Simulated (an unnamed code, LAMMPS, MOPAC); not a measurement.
**Diamond-structure Si, elastic constant C11**

Reference value: 168 GPa (measured, low temperature, no zero-point or thermal correction; as tabulated in Tanner et al. (2021), arXiv:2110.11888).

| level (code) | value (GPa) | cell (Å³/atom) |
|---|---|---|
| PM7 semi-empirical Hartree-Fock (MOPAC) (MOPAC) | 274 | 18.26 |
| SNAP Si_Zuo_JPCA2020.snap (LAMMPS) | (withheld) | 20.50 |
| LDA (unnamed code) | 161 | 19.70 |
| PBE (unnamed code) | (withheld) | 20.46 |
| r²SCAN (unnamed code) | 168 | 20.17 |
| HSE06 (unnamed code) | 169 | 20.12 |
| LC-ωPBE (unnamed code) | 193 | 19.58 |
| PBE0 (unnamed code) | 171 | 20.08 |
| r²SCAN0 (unnamed code) | (withheld) | 19.97 |
| r²SCANh (unnamed code) | 172 | 20.09 |
| Hartree–Fock (unnamed code) | 194 | 20.86 |

### Question
Complete the blanks.

### Answer

- SNAP Si_Zuo_JPCA2020.snap (LAMMPS), value (GPa): 128
- PBE (unnamed code), value (GPa): 153
- r²SCAN0 (unnamed code), value (GPa): 178

Differences against the reference: PM7 semi-empirical Hartree-Fock (MOPAC) +63 %, SNAP Si_Zuo_JPCA2020.snap -24 %, LDA -4.2 %, PBE -8.9 %, r²SCAN 0.0 %, HSE06 +0.6 %, LC-ωPBE +14.9 %, PBE0 +1.8 %, r²SCAN0 +6.0 %, r²SCANh +2.4 %, Hartree–Fock +15.5 %.

Leaving aside SNAP Si_Zuo_JPCA2020.snap, which can be fitted to such values or carry a doubt: Nearest, and too close to rank with a margin of 5.0 % (twice that across the reference) picked here for doubts on the reference and the settings, and for temperature and zero-point motion: r²SCAN (0.0 %), HSE06 (+0.6 %), PBE0 (+1.8 %), r²SCANh (+2.4 %), LDA (-4.2 %). Farthest off: PM7 semi-empirical Hartree-Fock (MOPAC) (+63 %). Within 20 %: LDA, PBE, r²SCAN, HSE06, LC-ωPBE, PBE0, r²SCAN0, r²SCANh, Hartree–Fock. Of the first-principles levels, DFT without exact exchange (LDA, PBE, r²SCAN) would do here.

The reference has no zero-point or thermal correction, while the calculations are for a static lattice, so the differences are not the levels' errors alone.  PM7 semi-empirical Hartree-Fock (MOPAC): the method was fitted mainly to molecules. PM7 semi-empirical Hartree-Fock (MOPAC): the run uses a supercell at the zone centre in place of a k mesh. Each level is taken at its own relaxed cell. Cutoffs and k meshes differ between the levels. The unnamed code's density-functional and Hartree–Fock values are scalar-relativistic unless marked +SOC, with PAW data made under PBE.

Machine-learned potentials (SNAP Si_Zuo_JPCA2020.snap) are trained on DFT data, which may include these solids.

Differences are worked out from the printed values.
